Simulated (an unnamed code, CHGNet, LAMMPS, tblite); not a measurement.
# Elastic constant C12 of zinc-blende ZnS: levels of theory against measurement

Reference value: 62.7 GPa (measured, temperature not stated, not corrected to a static lattice, our sources range from 62.7 to 65.0; as tabulated in Oses et al. (2018), arXiv:1811.08464).

```tsv
level (code)	value (GPa)	cell (Å³/atom)	difference (%)
ionic model grunwald2012 (rigid ions, LAMMPS)	73.7	20.54	+17.5
GFN1-xTB (tblite)	43.3	22.43	-31
CHGNet-r²SCAN	64.6	19.56	+3.0
LDA (unnamed code)	71.4	18.57	+13.9
PBE (unnamed code)	55.8	20.16	-11.0
PBEsol (unnamed code)	64.8	19.21	+3.3
r²SCAN (unnamed code)	64.2	19.56	+2.4
HSE06 (unnamed code)	60.9	19.96	-2.9
PBE0 (unnamed code)	61.9	19.90	-1.3
```

Leaving aside ionic model grunwald2012 (such potentials are often fitted to it): The reference's temperature isn't stated, so close values are not ranked against it. Off by more than 25 %, or 35 % on the side where a correction would as a rule narrow the miss (bounds picked here): GFN1-xTB (-31 %).

The reference isn't brought to a static lattice, while the calculations are for one, so the differences are not the levels' errors alone.  GFN1-xTB: the method was fitted mainly to molecules. GFN1-xTB: the run uses a supercell at the zone centre in place of a k mesh. Each level is taken at its own relaxed cell. Cutoffs and k meshes differ between the levels. The unnamed code's density-functional and Hartree–Fock values are scalar-relativistic unless marked +SOC, with PAW data made under PBE.

Empirical potentials (ionic model grunwald2012) are fitted to chosen data: where that held the value shown, agreement is built in, and what lay outside the fit can be far off. Machine-learned potentials (CHGNet-r²SCAN) are trained on DFT data: a solid inside that data is no test of them.

Differences are worked out from the printed values.

The unnamed code is a quantum-chemistry and plane-wave program.
